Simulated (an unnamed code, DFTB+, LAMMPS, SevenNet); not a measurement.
## hcp Co, elastic constant C33

Reference value: 357 GPa (measured, temperature not stated, not corrected to a static lattice; as tabulated in Steinle-Neumann et al. (1999), arXiv:cond-mat/9904431).

Q: What do Lennard-Jones jacobson2022, GFN1-xTB as cut by DFTB+, SevenNet-l3i5, LDA, PBE, PBEsol give, and how far is each from the reference?

A: 
```json
[
 {"level (code)": "Lennard-Jones jacobson2022 (LAMMPS)", "value (GPa)": "1075", "cell (Å³/atom)": "10.91", "difference (%)": "+201"},
 {"level (code)": "GFN1-xTB as cut by DFTB+", "value (GPa)": "291", "cell (Å³/atom)": "10.35", "difference (%)": "-18.5"},
 {"level (code)": "SevenNet-l3i5", "value (GPa)": "244", "cell (Å³/atom)": "10.81", "difference (%)": "-32"},
 {"level (code)": "LDA (unnamed code)", "value (GPa)": "513", "cell (Å³/atom)": "10.01", "difference (%)": "+44"},
 {"level (code)": "PBE (unnamed code)", "value (GPa)": "408", "cell (Å³/atom)": "10.86", "difference (%)": "+14.3"},
 {"level (code)": "PBEsol (unnamed code)", "value (GPa)": "467", "cell (Å³/atom)": "10.37", "difference (%)": "+31"}
]
```

Leaving aside GFN1-xTB as cut by DFTB+ (doubt noted below): The reference's temperature isn't stated, so close values are not ranked against it. Off by more than 25 %, or 35 % on the side where a correction would as a rule narrow the miss (bounds picked here): Lennard-Jones jacobson2022 (+201 %), LDA (+44 %), SevenNet-l3i5 (-32 %).

The measured value isn't corrected to a static lattice, so vibrations enter the comparison. A static lattice is as a rule stiffer than a warm one, by over a tenth in soft solids. Spin-polarised runs: LDA (parallel moments), PBE (parallel moments), PBEsol (parallel moments). GFN1-xTB as cut by DFTB+: the method was fitted mainly to molecules. GFN1-xTB as cut by DFTB+: this magnet was run without spin. GFN1-xTB as cut by DFTB+: codes differ in how they cut the long-range tail of xTB's charge interaction in a crystal, so the value belongs to this code. Each level is taken at its own relaxed cell. The unnamed code's density-functional and Hartree–Fock values are scalar-relativistic unless marked +SOC, with PAW data made under PBE.

Lennard-Jones jacobson2022 is fitted to each metal's lattice constant and cohesive energy, not to its elastic constants: what lies outside the fit can be far off, as here. Machine-learned potentials (SevenNet-l3i5) are trained on DFT data: a solid inside that data is no test of them.

Differences are worked out from the printed values.

The unnamed code is a first-principles code.
